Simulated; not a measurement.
A calculation on anti-La2O3-type Mg₃Sb₂ returned lattice constant a 4.595 Å, lattice parameter c 7.274 Å.

For reference: lattice constant a 4.562 Å (measured, 299 K, not corrected to a static lattice; as tabulated in arXiv:1807.00599); lattice parameter c 7.229 Å (measured, 299 K, not corrected to a static lattice; as tabulated in arXiv:1807.00599).

Q: Which level of theory produced these numbers?
A) PBEsol+SOC
B) PBE0
C) LDA
D) PBE

A: D, PBE

The others give: PBE0 4.567 Å, 7.211 Å; LDA 4.499 Å, 7.115 Å; PBEsol+SOC 4.551 Å, 7.182 Å.

Unless a cell is named, each level is at its own relaxed cell (LDA 24.94, PBE 26.60, PBE0 26.05, PBEsol+SOC 25.76 Å³/atom).

Caveats: the gap of the solid is closed in this run (PBEsol+SOC). The program's density-functional and Hartree–Fock values are scalar-relativistic unless marked +SOC, with PAW data made under PBE.
